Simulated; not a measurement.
# SiPHF (doublet): PBE, r2SCAN, PBE0, B3LYP, wB97M-V, B2PLYP, RPA-PBE over vertical spin and charge gaps, cc-pVDZ, part 2 of 3

Gaussian basis; cc-pVDZ, all electrons in the functionals, frozen cores in the correlation of double hybrids and RPA. Earlier steps stand in the parts before.

## (13) PBE0, charge 1, triplet

Contents of in.yaml:

```yaml
crystal:
  periodic: [false, false, false]
  atoms:
    - {symbol: F, position_ang: [0.000000, 0.536406, 1.585360]}
    - {symbol: P, position_ang: [0.000000, -0.569502, 0.430797]}
    - {symbol: Si, position_ang: [0.000000, 0.299225, -1.464666]}
    - {symbol: H, position_ang: [0.000000, -0.947592, -2.308513]}
basis:
  gaussian: {orbitals: cc-pVDZ}
total_charge: 1
magnetization: {spin_polarized: true, initial_magnetization: 2}
hamiltonian: {xc: {name: PBE0}}
output: {forces: true, orbitals: {seedname: orbitals}}
```

Command:

```
dft run in.yaml --threads 1 --pin off --events-out ev --progress --plain --max-ram 2560MiB --backend cpu
```

The program printed:

```text
Functional definition: PBE0
  name "PBE0"
  cite "Adamo & Barone, J. Chem. Phys. 110, 6158 (1999) doi:10.1063/1.478522"
  cite "Perdew, Burke & Ernzerhof, Phys. Rev. Lett. 77, 3865 (1996) doi:10.1103/PhysRevLett.77.3865"
  parent pbe
  parameter a = 0.25
  parameter kappa = 0.804
  parameter beta = 0.06672455060314922
  exchange = (1 - a)*pbe_x(kappa = kappa, mu = beta*pi^2/3) + a*exact_x
  correlation = pbe_c(beta = beta)
549 factors; integrals over basis functions are off by at most 1.1e-3 eV
mean field evaluation 1: about -19870.8714 eV, gradient 4.7e1 eV
mean field evaluation 2: about -19737.7435 eV, gradient 1.6e2 eV
mean field evaluation 4: about -19879.0729 eV, gradient 3.9e0 eV
mean field evaluation 8: about -19879.2959 eV, gradient 2.9e-1 eV
mean field evaluation 16: about -19879.2966 eV, gradient 5.9e-4 eV
mean field -19879.29657749 eV, -730.5506745517 hartree, gradient 6.2e-5 eV, S^2 2.010143; 1 other end points of the search recorded, 0 dependent functions left out
the calculation of the forces begins
reference -19879.29659777 eV, -730.5506752969 hartree; 20, 18 occupied and 35, 37 virtual orbitals, 549 factors
Total energy: -19879.29659777 eV, -730.5506752969 hartree
Atom 0 at     0.000000     0.536406     1.585360 Å, force    -0.000000     0.133969    -0.239285 eV/Å
Atom 1 at     0.000000    -0.569502     0.430797 Å, force     0.000000    -1.429967     2.590100 eV/Å
Atom 2 at     0.000000     0.299225    -1.464666 Å, force     0.000000     1.363574    -2.301074 eV/Å
Atom 3 at     0.000000    -0.947592    -2.308513 Å, force    -0.000000    -0.067576    -0.049741 eV/Å
Dipole moment:     0.000000    -0.115668    -0.797634 e Å
```

It took 2 s on 1 thread of AMD EPYC 7R13, shared host.

From the report: ⟨S²⟩ of the determinant 2.010 (pure triplet: 2.00).

From charge 0, doublet: +854.5 kJ/mol.

## (14) B3LYP, charge 0, doublet

Changes to in.yaml since step 13:

```diff
@@ -9,5 +9,3 @@
   gaussian: {orbitals: cc-pVDZ}
-total_charge: 1
-magnetization: {spin_polarized: true, initial_magnetization: 2}
-hamiltonian: {xc: {name: PBE0}}
-output: {forces: true, orbitals: {seedname: orbitals}}
+magnetization: {spin_polarized: true, initial_magnetization: 1}
+hamiltonian: {xc: {name: B3LYP}}
```

The command is unchanged.

The program printed (excerpt; [...] marks lines left out):

```text
Functional definition: B3LYP
  name "B3LYP"
  cite "Stephens, Devlin, Chabalowski & Frisch, J. Phys. Chem. 98, 11623 (1994) doi:10.1021/j100096a001"
  cite "Becke, Phys. Rev. A 38, 3098 (1988) doi:10.1103/PhysRevA.38.3098"
  cite "Lee, Yang & Parr, Phys. Rev. B 37, 785 (1988) doi:10.1103/PhysRevB.37.785"
  cite "Vosko, Wilk & Nusair, Can. J. Phys. 58, 1200 (1980) doi:10.1139/p80-159"
[...]
549 factors; integrals over basis functions are off by at most 1.1e-3 eV
[...]
mean field -19898.52749258 eV, -731.2573976459 hartree, gradient 2.3e-5 eV, S^2 0.758246; 3 other end points of the search recorded, 0 dependent functions left out
reference -19898.52768752 eV, -731.2574048099 hartree; 20, 19 occupied and 35, 36 virtual orbitals, 549 factors
Total energy: -19898.52768752 eV, -731.2574048099 hartree
```

It took 2.4 s on 1 thread of AMD EPYC 7R13, shared host.

From the report: ⟨S²⟩ of the determinant 0.758 (pure doublet: 0.75).

## (15) B3LYP, charge 0, quartet

Changes to in.yaml since step 14:

```diff
@@ -9,3 +9,3 @@
   gaussian: {orbitals: cc-pVDZ}
-magnetization: {spin_polarized: true, initial_magnetization: 1}
+magnetization: {spin_polarized: true, initial_magnetization: 3}
 hamiltonian: {xc: {name: B3LYP}}
```

Same command.

The program printed (excerpt; [...] marks lines left out):

```text
Functional definition: B3LYP
  name "B3LYP"
  cite "Stephens, Devlin, Chabalowski & Frisch, J. Phys. Chem. 98, 11623 (1994) doi:10.1021/j100096a001"
  cite "Becke, Phys. Rev. A 38, 3098 (1988) doi:10.1103/PhysRevA.38.3098"
  cite "Lee, Yang & Parr, Phys. Rev. B 37, 785 (1988) doi:10.1103/PhysRevB.37.785"
  cite "Vosko, Wilk & Nusair, Can. J. Phys. 58, 1200 (1980) doi:10.1139/p80-159"
[...]
549 factors; integrals over basis functions are off by at most 1.1e-3 eV
[...]
mean field -19896.43031170 eV, -731.1803276701 hartree, gradient 6.0e-5 eV, S^2 3.761092; 0 other end points of the search recorded, 0 dependent functions left out
reference -19896.43050377 eV, -731.1803347285 hartree; 21, 18 occupied and 34, 37 virtual orbitals, 549 factors
Total energy: -19896.43050377 eV, -731.1803347285 hartree
```

It took 1.6 s on 1 thread of AMD EPYC 7R13, shared host.

From the report: ⟨S²⟩ of the determinant 3.761 (pure quartet: 3.75).

From charge 0, doublet: +202.3 kJ/mol.

## (16) B3LYP, charge 1, singlet

Changes to in.yaml since step 15:

```diff
@@ -9,3 +9,4 @@
   gaussian: {orbitals: cc-pVDZ}
-magnetization: {spin_polarized: true, initial_magnetization: 3}
+total_charge: 1
+magnetization: {spin_polarized: true, initial_magnetization: 0}
 hamiltonian: {xc: {name: B3LYP}}
```

The command is unchanged.

The program printed (excerpt; [...] marks lines left out):

```text
Functional definition: B3LYP
  name "B3LYP"
  cite "Stephens, Devlin, Chabalowski & Frisch, J. Phys. Chem. 98, 11623 (1994) doi:10.1021/j100096a001"
  cite "Becke, Phys. Rev. A 38, 3098 (1988) doi:10.1103/PhysRevA.38.3098"
  cite "Lee, Yang & Parr, Phys. Rev. B 37, 785 (1988) doi:10.1103/PhysRevB.37.785"
  cite "Vosko, Wilk & Nusair, Can. J. Phys. 58, 1200 (1980) doi:10.1139/p80-159"
[...]
549 factors; integrals over basis functions are off by at most 1.1e-3 eV
[...]
mean field -19889.56206096 eV, -730.9279241108 hartree, gradient 6.7e-6 eV, S^2 0.976143; 13 other end points of the search recorded, 0 dependent functions left out
reference -19889.56224334 eV, -730.9279308134 hartree; 19, 19 occupied and 36, 36 virtual orbitals, 549 factors
Total energy: -19889.56224334 eV, -730.9279308134 hartree
```

Wall time 15 s (1 thread of AMD EPYC 7R13, shared host).

From the report: ⟨S²⟩ of the determinant 0.976 (pure singlet: 0.00). The determinant of B3LYP (⟨S²⟩ 0.98) is far from a pure spin state, so its energy mixes those of several spin states; that is harmless only where they are near-degenerate.

From charge 0, doublet: +865.0 kJ/mol.

## (17) B3LYP, charge 1, triplet

Changes to in.yaml since step 16:

```diff
@@ -10,3 +10,3 @@
 total_charge: 1
-magnetization: {spin_polarized: true, initial_magnetization: 0}
+magnetization: {spin_polarized: true, initial_magnetization: 2}
 hamiltonian: {xc: {name: B3LYP}}
```

The command is unchanged.

The program printed (excerpt; [...] marks lines left out):

```text
Functional definition: B3LYP
  name "B3LYP"
  cite "Stephens, Devlin, Chabalowski & Frisch, J. Phys. Chem. 98, 11623 (1994) doi:10.1021/j100096a001"
  cite "Becke, Phys. Rev. A 38, 3098 (1988) doi:10.1103/PhysRevA.38.3098"
  cite "Lee, Yang & Parr, Phys. Rev. B 37, 785 (1988) doi:10.1103/PhysRevB.37.785"
  cite "Vosko, Wilk & Nusair, Can. J. Phys. 58, 1200 (1980) doi:10.1139/p80-159"
[...]
549 factors; integrals over basis functions are off by at most 1.1e-3 eV
[...]
mean field -19889.67811284 eV, -730.9321889390 hartree, gradient 4.7e-5 eV, S^2 2.007096; 1 other end points of the search recorded, 0 dependent functions left out
reference -19889.67829598 eV, -730.9321956691 hartree; 20, 18 occupied and 35, 37 virtual orbitals, 549 factors
Total energy: -19889.67829598 eV, -730.9321956691 hartree
```

Wall time 1.6 s (1 thread of AMD EPYC 7R13, shared host).

From the report: ⟨S²⟩ of the determinant 2.007 (pure triplet: 2.00).

From charge 0, doublet: +853.8 kJ/mol.

## (18) wB97M-V, charge 0, doublet

Changes to in.yaml since step 17:

```diff
@@ -9,4 +9,4 @@
   gaussian: {orbitals: cc-pVDZ}
-total_charge: 1
-magnetization: {spin_polarized: true, initial_magnetization: 2}
-hamiltonian: {xc: {name: B3LYP}}
+magnetization: {spin_polarized: true, initial_magnetization: 1}
+hamiltonian: {xc: {name: wB97M-V}}
+output: {forces: true, orbitals: {seedname: orbitals}}
```

Same command.

The program printed:

```text
Functional definition: wB97M-V
  name "wB97M-V"
  cite "Mardirossian & Head-Gordon, J. Chem. Phys. 144, 214110 (2016) doi:10.1063/1.4952647"
  cite "Becke, J. Chem. Phys. 107, 8554 (1997) doi:10.1063/1.475007"
  cite "Vydrov & Van Voorhis, J. Chem. Phys. 133, 244103 (2010) doi:10.1063/1.3521275"
  # Of w^i u^j: cxij and so on, Table III.
  parameter omega = 0.3/bohr
  parameter cx = 0.15
  parameter cx01 = 1.007
  parameter cx10 = 0.259
  parameter css00 = 0.443
  parameter css04 = -1.437
  parameter css10 = -4.535
  parameter css20 = -3.390
  parameter css43 = 4.278
  parameter cos00 = 1.000
  parameter cos10 = 1.358
  parameter cos20 = 2.924
  parameter cos21 = -8.812
  parameter cos60 = -1.390
  parameter cos61 = 9.142
  parameter b = 6.0
  parameter c = 0.01
  gx(w, u) = 1 - cx + cx01*u + cx10*w
  gss(w, u) = css00 + css04*u^4 + css10*w + css20*w^2 + css43*w^4*u^3
  gos(w, u) = cos00 + cos10*w + (cos20 + cos21*u)*w^2 + (cos60 + cos61*u)*w^6
  exchange = spin_sum(e_x_unif_sr(omega)*gx(b97_w, b97_u_x)) + cx*exact_x_sr(omega) + exact_x_lr(omega)
  correlation = spin_sum(e_c_pw_mod_same_spin*gss(b97_w, b97_u_same))
      + integral(e_c_pw_mod_opposite_spin*gos(b97_w_opposite, b97_u_opposite)) + vv10(b, c)
549 factors; integrals over basis functions are off by at most 1.1e-3 eV
157 factors; integrals over basis functions are off by at most 8.8e-6 eV
mean field evaluation 1: about -19894.6464 eV, gradient 1.6e1 eV
mean field evaluation 2: about -19894.6346 eV, gradient 1.8e1 eV
mean field evaluation 4: about -19895.6157 eV, gradient 3.8e-1 eV
mean field evaluation 8: about -19895.6910 eV, gradient 8.6e-2 eV
mean field evaluation 16: about -19895.6921 eV, gradient 5.9e-3 eV
mean field evaluation 32: about -19895.6921 eV, gradient 4.8e-6 eV
mean field -19895.69210927 eV, -731.1531992314 hartree, gradient 4.8e-6 eV, S^2 0.758910; 3 other end points of the search recorded, 0 dependent functions left out
the calculation of the forces begins
reference -19895.69213996 eV, -731.1532003589 hartree; 20, 19 occupied and 35, 36 virtual orbitals, 549 factors
Total energy: -19895.69213996 eV, -731.1532003589 hartree
Atom 0 at     0.000000     0.536406     1.585360 Å, force    -0.000000     1.150184     1.153253 eV/Å
Atom 1 at     0.000000    -0.569502     0.430797 Å, force     0.000000    -1.266450    -0.954381 eV/Å
Atom 2 at     0.000000     0.299225    -1.464666 Å, force    -0.000000     0.226930    -0.120000 eV/Å
Atom 3 at     0.000000    -0.947592    -2.308513 Å, force    -0.000000    -0.110664    -0.078872 eV/Å
Dipole moment:     0.000000    -0.021794    -0.306490 e Å
```

It took 12 s on 1 thread of AMD EPYC 7R13, shared host; peak memory 0.26 GiB.

From the report: ⟨S²⟩ of the determinant 0.759 (pure doublet: 0.75).

## (19) wB97M-V, charge 0, quartet

Changes to in.yaml since step 18:

```diff
@@ -9,4 +9,4 @@
   gaussian: {orbitals: cc-pVDZ}
-magnetization: {spin_polarized: true, initial_magnetization: 1}
+magnetization: {spin_polarized: true, initial_magnetization: 3}
 hamiltonian: {xc: {name: wB97M-V}}
-output: {forces: true, orbitals: {seedname: orbitals}}
+output: {orbitals: {seedname: orbitals}}
```

Same command.

The program printed (excerpt; [...] marks lines left out):

```text
Functional definition: wB97M-V
  name "wB97M-V"
  cite "Mardirossian & Head-Gordon, J. Chem. Phys. 144, 214110 (2016) doi:10.1063/1.4952647"
  cite "Becke, J. Chem. Phys. 107, 8554 (1997) doi:10.1063/1.475007"
  cite "Vydrov & Van Voorhis, J. Chem. Phys. 133, 244103 (2010) doi:10.1063/1.3521275"
  # Of w^i u^j: cxij and so on, Table III.
[...]
  gx(w, u) = 1 - cx + cx01*u + cx10*w
[...]
549 factors; integrals over basis functions are off by at most 1.1e-3 eV
157 factors; integrals over basis functions are off by at most 8.8e-6 eV
[...]
mean field -19893.52964650 eV, -731.0737301903 hartree, gradient 5.8e-5 eV, S^2 3.758189; 0 other end points of the search recorded, 0 dependent functions left out
reference -19893.52967648 eV, -731.0737312919 hartree; 21, 18 occupied and 34, 37 virtual orbitals, 549 factors
Total energy: -19893.52967648 eV, -731.0737312919 hartree
```

Run time: 6.5 s. Hardware: 1 thread of AMD EPYC 7R13, shared host; peak memory 0.26 GiB.

From the report: ⟨S²⟩ of the determinant 3.758 (pure quartet: 3.75).

From charge 0, doublet: +208.6 kJ/mol.

## (20) wB97M-V, charge 1, singlet

Changes to in.yaml since step 19:

```diff
@@ -9,3 +9,4 @@
   gaussian: {orbitals: cc-pVDZ}
-magnetization: {spin_polarized: true, initial_magnetization: 3}
+total_charge: 1
+magnetization: {spin_polarized: true, initial_magnetization: 0}
 hamiltonian: {xc: {name: wB97M-V}}
```

Launched as before.

The program printed (excerpt; [...] marks lines left out):

```text
Functional definition: wB97M-V
  name "wB97M-V"
  cite "Mardirossian & Head-Gordon, J. Chem. Phys. 144, 214110 (2016) doi:10.1063/1.4952647"
  cite "Becke, J. Chem. Phys. 107, 8554 (1997) doi:10.1063/1.475007"
  cite "Vydrov & Van Voorhis, J. Chem. Phys. 133, 244103 (2010) doi:10.1063/1.3521275"
  # Of w^i u^j: cxij and so on, Table III.
[...]
  gx(w, u) = 1 - cx + cx01*u + cx10*w
[...]
549 factors; integrals over basis functions are off by at most 1.1e-3 eV
157 factors; integrals over basis functions are off by at most 8.8e-6 eV
[...]
mean field -19886.78985769 eV, -730.8260475199 hartree, gradient 7.4e-6 eV, S^2 1.010782; 5 other end points of the search recorded, 0 dependent functions left out
reference -19886.78988896 eV, -730.8260486689 hartree; 19, 19 occupied and 36, 36 virtual orbitals, 549 factors
Total energy: -19886.78988896 eV, -730.8260486689 hartree
```

Run time: 32 s. Hardware: 1 thread of AMD EPYC 7R13, shared host; peak memory 0.27 GiB.

From the report: ⟨S²⟩ of the determinant 1.011 (pure singlet: 0.00). The determinant of wB97M-V (⟨S²⟩ 1.01) is far from a pure spin state, so its energy mixes those of several spin states; that is harmless only where they are near-degenerate.

From charge 0, doublet: +858.9 kJ/mol.

## (21) wB97M-V, charge 1, triplet

Changes to in.yaml since step 20:

```diff
@@ -10,4 +10,4 @@
 total_charge: 1
-magnetization: {spin_polarized: true, initial_magnetization: 0}
+magnetization: {spin_polarized: true, initial_magnetization: 2}
 hamiltonian: {xc: {name: wB97M-V}}
-output: {orbitals: {seedname: orbitals}}
+output: {forces: true, orbitals: {seedname: orbitals}}
```

Launched as before.

The program printed:

```text
Functional definition: wB97M-V
  name "wB97M-V"
  cite "Mardirossian & Head-Gordon, J. Chem. Phys. 144, 214110 (2016) doi:10.1063/1.4952647"
  cite "Becke, J. Chem. Phys. 107, 8554 (1997) doi:10.1063/1.475007"
  cite "Vydrov & Van Voorhis, J. Chem. Phys. 133, 244103 (2010) doi:10.1063/1.3521275"
  # Of w^i u^j: cxij and so on, Table III.
  parameter omega = 0.3/bohr
  parameter cx = 0.15
  parameter cx01 = 1.007
  parameter cx10 = 0.259
  parameter css00 = 0.443
  parameter css04 = -1.437
  parameter css10 = -4.535
  parameter css20 = -3.390
  parameter css43 = 4.278
  parameter cos00 = 1.000
  parameter cos10 = 1.358
  parameter cos20 = 2.924
  parameter cos21 = -8.812
  parameter cos60 = -1.390
  parameter cos61 = 9.142
  parameter b = 6.0
  parameter c = 0.01
  gx(w, u) = 1 - cx + cx01*u + cx10*w
  gss(w, u) = css00 + css04*u^4 + css10*w + css20*w^2 + css43*w^4*u^3
  gos(w, u) = cos00 + cos10*w + (cos20 + cos21*u)*w^2 + (cos60 + cos61*u)*w^6
  exchange = spin_sum(e_x_unif_sr(omega)*gx(b97_w, b97_u_x)) + cx*exact_x_sr(omega) + exact_x_lr(omega)
  correlation = spin_sum(e_c_pw_mod_same_spin*gss(b97_w, b97_u_same))
      + integral(e_c_pw_mod_opposite_spin*gos(b97_w_opposite, b97_u_opposite)) + vv10(b, c)
549 factors; integrals over basis functions are off by at most 1.1e-3 eV
157 factors; integrals over basis functions are off by at most 8.8e-6 eV
mean field evaluation 1: about -19879.6851 eV, gradient 4.4e1 eV
mean field evaluation 2: about -19856.0085 eV, gradient 9.4e1 eV
mean field evaluation 4: about -19886.8536 eV, gradient 1.5e0 eV
mean field evaluation 8: about -19886.9556 eV, gradient 1.1e-1 eV
mean field evaluation 16: about -19886.9564 eV, gradient 5.2e-3 eV
mean field -19886.95641138 eV, -730.8321682551 hartree, gradient 6.6e-5 eV, S^2 2.006383; 2 other end points of the search recorded, 0 dependent functions left out
the calculation of the forces begins
reference -19886.95644243 eV, -730.8321693961 hartree; 20, 18 occupied and 35, 37 virtual orbitals, 549 factors
Total energy: -19886.95644243 eV, -730.8321693961 hartree
Atom 0 at     0.000000     0.536406     1.585360 Å, force    -0.000000     0.170338    -0.285344 eV/Å
Atom 1 at     0.000000    -0.569502     0.430797 Å, force     0.000000    -1.513418     2.609773 eV/Å
Atom 2 at     0.000000     0.299225    -1.464666 Å, force    -0.000000     1.323889    -2.348826 eV/Å
Atom 3 at     0.000000    -0.947592    -2.308513 Å, force    -0.000000     0.019191     0.024397 eV/Å
Dipole moment:     0.000000    -0.101084    -0.805136 e Å
```

Run time: 8 s. Hardware: 1 thread of AMD EPYC 7R13, shared host; peak memory 0.26 GiB.

From the report: ⟨S²⟩ of the determinant 2.006 (pure triplet: 2.00).

From charge 0, doublet: +842.9 kJ/mol.

## (22) B2PLYP, charge 0, doublet

Changes to in.yaml since step 21:

```diff
@@ -9,5 +9,4 @@
   gaussian: {orbitals: cc-pVDZ}
-total_charge: 1
-magnetization: {spin_polarized: true, initial_magnetization: 2}
-hamiltonian: {xc: {name: wB97M-V}}
-output: {forces: true, orbitals: {seedname: orbitals}}
+magnetization: {spin_polarized: true, initial_magnetization: 1}
+hamiltonian: {xc: {name: B2PLYP}}
+correlation: {electrons: outside_noble_gas}
```

Launched as before.

The program printed (excerpt; [...] marks lines left out):

```text
Functional definition: B2PLYP
  name "B2PLYP"
  cite "Grimme, J. Chem. Phys. 124, 034108 (2006) doi:10.1063/1.2148954"
  cite "Becke, Phys. Rev. A 38, 3098 (1988) doi:10.1103/PhysRevA.38.3098"
  cite "Lee, Yang & Parr, Phys. Rev. B 37, 785 (1988) doi:10.1103/PhysRevB.37.785"
[...]
549 factors; integrals over basis functions are off by at most 1.1e-3 eV
[...]
mean field -19885.04274328 eV, -730.7618422493 hartree, gradient 4.8e-6 eV, S^2 0.773898; 4 other end points of the search recorded, 0 dependent functions left out
11 core orbitals not correlated: weight in the atoms' cores, before any rotation towards them, 1.000 or more for the frozen orbitals, at most 0.000 for the correlated occupied ones
reference -19885.04286743 eV, -730.7618468118 hartree; 9, 8 occupied and 35, 36 virtual orbitals, 549 factors
second order -12.92244297 eV of doubles, -0.00000000 eV of singles
Total energy: -19888.53192703 eV, -730.8900673872 hartree
```

Wall time 4.5 s (1 thread of AMD EPYC 7R13, shared host).

From the report: ⟨S²⟩ of the determinant 0.774 (pure doublet: 0.75).

## (23) B2PLYP, charge 0, quartet

Changes to in.yaml since step 22:

```diff
@@ -9,3 +9,3 @@
   gaussian: {orbitals: cc-pVDZ}
-magnetization: {spin_polarized: true, initial_magnetization: 1}
+magnetization: {spin_polarized: true, initial_magnetization: 3}
 hamiltonian: {xc: {name: B2PLYP}}
```

Launched as before.

The program printed (excerpt; [...] marks lines left out):

```text
Functional definition: B2PLYP
  name "B2PLYP"
  cite "Grimme, J. Chem. Phys. 124, 034108 (2006) doi:10.1063/1.2148954"
  cite "Becke, Phys. Rev. A 38, 3098 (1988) doi:10.1103/PhysRevA.38.3098"
  cite "Lee, Yang & Parr, Phys. Rev. B 37, 785 (1988) doi:10.1103/PhysRevB.37.785"
[...]
549 factors; integrals over basis functions are off by at most 1.1e-3 eV
[...]
mean field -19883.31938021 eV, -730.6985098250 hartree, gradient 2.2e-6 eV, S^2 3.774281; 0 other end points of the search recorded, 0 dependent functions left out
11 core orbitals not correlated: weight in the atoms' cores, before any rotation towards them, 1.000 or more for the frozen orbitals, at most 0.000 for the correlated occupied ones
reference -19883.31950266 eV, -730.6985143248 hartree; 10, 7 occupied and 34, 37 virtual orbitals, 549 factors
second order -11.55222503 eV of doubles, -0.00000000 eV of singles
Total energy: -19886.43860342 eV, -730.8131391635 hartree
```

Run time: 1.9 s. Hardware: 1 thread of AMD EPYC 7R13, shared host.

From the report: ⟨S²⟩ of the determinant 3.774 (pure quartet: 3.75).

From charge 0, doublet: +202.0 kJ/mol.

## (24) B2PLYP, charge 1, singlet

Changes to in.yaml since step 23:

```diff
@@ -9,3 +9,4 @@
   gaussian: {orbitals: cc-pVDZ}
-magnetization: {spin_polarized: true, initial_magnetization: 3}
+total_charge: 1
+magnetization: {spin_polarized: true, initial_magnetization: 0}
 hamiltonian: {xc: {name: B2PLYP}}
```

Launched as before.

The program printed (excerpt; [...] marks lines left out):

```text
Functional definition: B2PLYP
  name "B2PLYP"
  cite "Grimme, J. Chem. Phys. 124, 034108 (2006) doi:10.1063/1.2148954"
  cite "Becke, Phys. Rev. A 38, 3098 (1988) doi:10.1103/PhysRevA.38.3098"
  cite "Lee, Yang & Parr, Phys. Rev. B 37, 785 (1988) doi:10.1103/PhysRevB.37.785"
[...]
549 factors; integrals over basis functions are off by at most 1.1e-3 eV
[...]
mean field -19876.47149385 eV, -730.4468546426 hartree, gradient 1.9e-6 eV, S^2 1.026737; 9 other end points of the search recorded, 0 dependent functions left out
11 core orbitals not correlated: weight in the atoms' cores, before any rotation towards them, 1.000 or more for the frozen orbitals, at most 0.000 for the correlated occupied ones
reference -19876.47161091 eV, -730.4468589447 hartree; 8, 8 occupied and 36, 36 virtual orbitals, 549 factors
second order -11.65382181 eV of doubles, -0.00000000 eV of singles
Total energy: -19879.61814280 eV, -730.5624918588 hartree
```

Wall time 12 s (1 thread of AMD EPYC 7R13, shared host).

From the report: ⟨S²⟩ of the determinant 1.027 (pure singlet: 0.00). The determinant of B2PLYP (⟨S²⟩ 1.03) is far from a pure spin state, so its energy mixes those of several spin states; that is harmless only where they are near-degenerate.

From charge 0, doublet: +860.0 kJ/mol.

(Continued in part 3 of 3.)
